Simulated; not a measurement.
According to plane-wave PAW HSE06, TiPbO3 in the cubic perovskite structure (Pm-3m) relaxes to a = 3.923 Å. Pb has 12 nearest neighbours from 2.77 Å (cuboctahedral); Ti has 6 nearest neighbours from 1.96 Å (octahedral).

The Kohn–Sham gap is 2.72 eV (smallest direct gap 2.73 eV). The valence maximum lies at X and the conduction minimum at Γ. Gap from HSE06 with spin–orbit coupling: 2.67 eV (at the special points and the edges found without it).

An equation-of-state fit gives a bulk modulus of 197 GPa. Bader charges are Pb +1.49, Ti +2.43, O -1.30 e.

Measured, for comparison: a (Å) 3.930 [0 K or low temperature; 0 K; as given in D. I. Bilc, R. Orlando, R. Shaltaf et al., Physical Review B (2008), arXiv:0805.0753] against 3.923. The calculation is for a static lattice.

This is a known high-temperature phase of the composition, computed here at zero pressure and temperature. The HSE06 relaxation kept the symmetry of its start; whether a distortion lowers the energy is not shown. The run is not spin-polarised. The hybrid was solved on a coarse mesh, the path and, where they were found, the r²SCAN edge points; its band edges are the extreme levels among these. Scalar-relativistic: spin–orbit coupling is off unless named, which matters more the heavier the elements.

Potentials: the later of the program's two PAW sets.
